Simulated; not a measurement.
According to plane-wave PAW LDA, InSb in the zinc blende structure (F-43m) relaxes to a = 6.450 Å. In has 4 nearest neighbours from 2.79 Å (tetrahedral); Sb has 4 nearest neighbours from 2.79 Å (tetrahedral). Against the elements it lies at -87 meV/atom, with no fitted shifts.

Electronic character: no gap, with almost no states at the Fermi level (zero-gap or semimetallic).

An equation-of-state fit gives a bulk modulus of 46.4 GPa. The relaxed-ion elastic constants in GPa are C11 = 66.0, C12 = 36.6, C44 = 29.1. The elastic constants imply a Debye temperature near 200 K. The highest mode at Γ lies at 178 cm⁻¹.

Measured, for comparison: gap (eV) 0.26 [E0, Γ; static lattice; as given in arXiv:2302.06325] against 0.00 (no spin–orbit coupling); a (Å) 6.468 [static lattice; 0 K; as given in Daniel Mejia-Rodriguez, S. B. Trickey, Physical review. B. (2018), arXiv:1807.09216] against 6.450; B₀ (GPa) 46.1 [static lattice; 0 K; as given in Daniel Mejia-Rodriguez, S. B. Trickey, Physical review. B. (2018), arXiv:1807.09216] against 46.4. The calculation is for a static lattice.

The cell was relaxed with LDA under the symmetry of its start. As this level gives no gap, shear constants depend on the k-mesh and smearing (Fermi–Dirac, 0.1 eV here). As this level gives no gap, phonon frequencies hold no LO–TO term and depend on the k-mesh and smearing (Fermi–Dirac, 0.1 eV here). The references are the lowest solids computed at this level, not always the standard phases. Spin–orbit coupling is left out wherever it is not named.

Potentials: the earlier of the program's two PAW sets. The files were generated under PBE; for other functionals the program regenerates the frozen cores, and for LDA and PBEsol the local potential too.
